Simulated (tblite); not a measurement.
# C3H4O2 (2-oxetanone) at GFN2-xTB

Aim: vibrational wavenumbers of C3H4O2 (2-oxetanone). The job is set up through a Python script.

The calculation is run with tblite 0.8.0.

16 further runs of the same task are left out: 16 set aside as unsound or not needed.

**What was measured.**

NIST CCCBDB quotes, for the gas: dipole moment 4.18 D.

The runs below are set against these values where they give the same quantity.

### Step 1. The molecule

The species is C3H4O2 (9 atoms), meant as a singlet with charge 0. SMILES: `O=C1CCO1`. Geometry: optimised at GFN2-xTB.

Bond lengths: O1–C2 1.186 Å, C2–C3 1.519 Å, C3–C4 1.533 Å, C2–O5 1.357 Å, C4–O5 1.439 Å, C3–H6 1.086 Å, C3–H7 1.086 Å, C4–H8 1.090 Å, C4–H9 1.090 Å. Some angles: O1–C2–C3 136.4°, O1–C2–O5 129.4°, C3–C2–O5 94.1°, C2–C3–C4 83.0°, C3–C4–O5 90.4°, C2–O5–C4 92.5°, C2–C3–H6 114.7°, C2–C3–H7 114.6°, C4–C3–H6 116.3°, C4–C3–H7 116.2°.

### Step 2. Vibrational wavenumbers at GFN2-xTB

File input.xyz:

```xyz
9

O     -0.250919     0.464827    -2.285657
C     -0.263219     0.226148    -1.123776
C      0.771985     0.022484    -0.030423
C     -0.468905    -0.184141     0.845263
O     -1.320656     0.034624    -0.294392
H      1.413503    -0.843424    -0.168139
H      1.375615     0.898374     0.190613
H     -0.610814    -1.186086     1.251312
H     -0.646580     0.567195     1.615198
```

File script.py:

```python
"""GFN2-xTB harmonic vibrations"""
import json
import numpy as np
from tblite.interface import Calculator
from tblite.interface import symbols_to_numbers
from ase.data import atomic_masses

symbols = list(map(str, np.loadtxt("input.xyz", skiprows=2, usecols=0, dtype=str, ndmin=1)))
numbers = np.array(symbols_to_numbers(symbols))
positions = np.loadtxt("input.xyz", skiprows=2, usecols=(1, 2, 3), ndmin=2) / 0.529177210903

tb = Calculator("GFN2-xTB", numbers, positions, charge=0, uhf=0)
tb.set("verbosity", 0)
tb.set("accuracy", 0.01)
wfn = tb.singlepoint()
h = 0.005  # bohr
n = positions.size
H, D = np.zeros((n, n)), np.zeros((n, 3))
for a in range(n):
    g, d = [], []
    for sign in (1, -1):
        x = positions.ravel().copy()
        x[a] += sign * h
        tb.update(x.reshape(-1, 3))
        y = tb.singlepoint()
        g.append(y.get('gradient').ravel())
        d.append(y.get('dipole'))
    H[a], D[a] = (g[0] - g[1]) / (2 * h), (d[0] - d[1]) / (2 * h)
mass = np.repeat(atomic_masses[numbers], 3)
H = (H + H.T) / 2 / np.sqrt(np.outer(mass, mass))
# project out translations and rotations
com = positions - atomic_masses[numbers] @ positions / atomic_masses[numbers].sum()
T = [np.tile(v, len(numbers)) for v in np.eye(3)] + [np.cross(com, v).ravel() for v in np.eye(3)]
U, sv, _ = np.linalg.svd((np.array(T) * np.sqrt(mass)).T)
Q = U[:, (sv > 1e-3 * sv.max()).sum():]
w, V = np.linalg.eigh(Q.T @ H @ Q)
freq = np.sign(w) * np.sqrt(np.abs(w)) * 5140.487
inten = (((Q @ V).T / np.sqrt(mass)) @ D) ** 2
inten = inten.sum(axis=1) * 974.88
print(f"E = {wfn.get('energy'):.8f} Eh, max gradient {np.abs(wfn.get('gradient')).max():.2e} Eh/bohr")
print("mode   frequency/cm^-1   IR/(km/mol)")
for i, (v, s) in enumerate(zip(freq, inten), 1):
    print(f"{i:4d} {v:14.2f} {s:14.3f}")
zpe = freq[freq > 0].sum() / 2 / 219474.63
print(f"imaginary modes: {(freq < -10).sum()}, zero-point energy {zpe:.6f} Eh = {zpe * 2625.4996:.4f} kJ/mol")
out = {k: np.asarray(wfn.get(k)).tolist() for k in ("energy", "gradient", "charges", "dipole", "orbital-energies", "orbital-occupations")}
out.update(symbols=symbols, positions=(positions * 0.529177210903).tolist(), frequencies=freq.tolist(), intensities=inten.tolist(), zpe=zpe)
json.dump(out, open("results.json", "w"))
```

Run with:

```bash
$ python script.py
```

Standard output:

```text
E = -16.57488539 Eh, max gradient 2.96e-05 Eh/bohr
mode   frequency/cm^-1   IR/(km/mol)
   1         186.85          0.050
   2         497.14          8.391
   3         498.27         10.375
   4         739.46          0.967
   5         789.16         13.511
   6         938.53         11.974
   7         982.86         21.923
   8        1026.80         67.241
   9        1057.34         56.333
  10        1088.77        208.243
  11        1102.63          3.537
  12        1127.85          0.028
  13        1186.75         21.769
  14        1249.14         23.762
  15        1413.79         15.207
  16        1462.74          0.147
  17        1896.59        689.904
  18        2983.30         15.501
  19        2993.53         20.475
  20        3037.26          5.851
  21        3037.70          5.454
imaginary modes: 0, zero-point energy 0.066742 Eh = 175.2319 kJ/mol
```

It took 0.97 s on 1 thread of Intel Xeon at 2.50GHz (Skylake/Cascade Lake), shared host.

### Step 3. Outcome

Level: GFN2-xTB.

| quantity | value |
| --- | --- |
| total energy | -16.57489 Eh |
| dipole moment | 4.45 D |
| HOMO energy | -11.70 eV |
| LUMO energy | -6.63 eV |
| HOMO–LUMO gap | 5.06 eV |
| largest force on an atom | 0.002 eV/Å |
| lowest harmonic wavenumber | 187 cm⁻¹ |
| highest harmonic wavenumber | 3038 cm⁻¹ |
| zero-point energy | 175.2 kJ/mol |

**Reading.** All 21 modes are real, so the shape is a minimum at this level. Mulliken charges run from -0.35 on O1 to +0.37 on C2. The measured dipole moment is 4.18 D (NIST CCCBDB); the computed value is 0.27 D (7 %) too high.
